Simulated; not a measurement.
Results of LDA (plane waves, PAW) for chalcopyrite ZnSiP2.

Numerical settings: plane-wave cutoff 520 eV, 10×10×10 k mesh, Fermi–Dirac smearing 0.01 eV, scalar-relativistic PAW data made under PBE.

Cell (relaxed at this level):

```cif
data_P4Si2Zn2
_chemical_formula_sum 'Zn2 Si2 P4'
_space_group_name_H-M_alt 'P 1'
_space_group_IT_number 1
_cell_length_a 6.40389
_cell_length_b 6.40389
_cell_length_c 6.40389
_cell_angle_alpha 131.054
_cell_angle_beta 131.054
_cell_angle_gamma 71.728
loop_
_space_group_symop_operation_xyz
  'x, y, z'
loop_
_atom_site_label
_atom_site_type_symbol
_atom_site_fract_x
_atom_site_fract_y
_atom_site_fract_z
_atom_site_occupancy
Zn1 Zn 0.00000 0.00000 0.00000 1
Zn2 Zn 0.75000 0.25000 0.50000 1
Si1 Si 0.50000 0.50000 0.00000 1
Si2 Si 0.25000 0.75000 0.50000 1
P1 P 0.87500 0.86210 0.48710 1
P2 P 0.13790 0.62500 0.01290 1
P3 P 0.37500 0.38790 0.51290 1
P4 P 0.61210 0.12500 0.98710 1
```

### Question
Predict the bulk modulus, band gap and pressure derivative B′ of the bulk modulus.

### Answer

bulk modulus: 98.0 GPa
band gap: 1.11 eV (direct)
pressure derivative B′ of the bulk modulus: 4.4

Measured, for comparison: band gap 2.1 eV (temperature not stated, no zero-point or thermal correction, single crystal, optical, our sources range from 2.07 to 2.30; as tabulated in Martinez et al. (2015), arXiv:1506.05371). Computed (rounded) less measured: band gap -0.99 eV (-0.96 eV to -1.19 eV over the range).

Note: the bulk modulus comes from volumes at which shape and atoms were relaxed.

Static lattice: no zero-point or thermal effects.

The program is a code for electronic structure.
